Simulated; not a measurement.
MnSn2 in space group I4/mcm (No. 140; Mn on 4a, Sn on 8h), PBEsol (plane waves, PAW), all energies at zero smearing, with the estimated change up to a 700 eV cutoff added, with one set of potentials and settings (totals compare only within such a set). Cell of 6 atoms (2 Mn, 4 Sn): -31536.768 eV.

```json
[
 {"element": "Mn", "reference phase": "I-43m, 29 atoms in the cell, spin-polarised", "E (eV/atom)": "-3868.8262"},
 {"element": "Sn", "reference phase": "I4_1/amd, 2 atoms in the cell", "E (eV/atom)": "-5949.7830"}
]
```

Formation energy per atom, worked out: (-31536.768 − 2×(-3868.8262) − 4×(-5949.7830))/6 = 0.003 eV/atom (0 kJ per mol of atoms), at 0 K, without zero-point energy or fitted corrections.

Measured, for comparison: ΔH_f (eV/atom) -0.09 [room temperature; 298 K; as given in Amanda Wang, Ryan Kingsbury, Matthew McDermott et al., Scientific Reports (2021), doi:10.1038/s41598-021-94550-5] against 0.00. The calculation is for a static lattice.

The workflow started from an entry of the Crystallography Open Database (COD). Its standing as an ambient phase is unchecked. The PBEsol relaxation kept the symmetry of its start; its stability against distortions is not shown here. Magnetic state: ferromagnetic, chosen from 3 collinear starts compared on coarse meshes (ties went to the first, and starts can fall back to one state), not a proven ground state. The references are the lowest solids computed at this level, not always the standard phases. Scalar-relativistic: spin–orbit coupling is off unless named, which matters more the heavier the elements.

Potentials: the later of the program's two PAW sets.
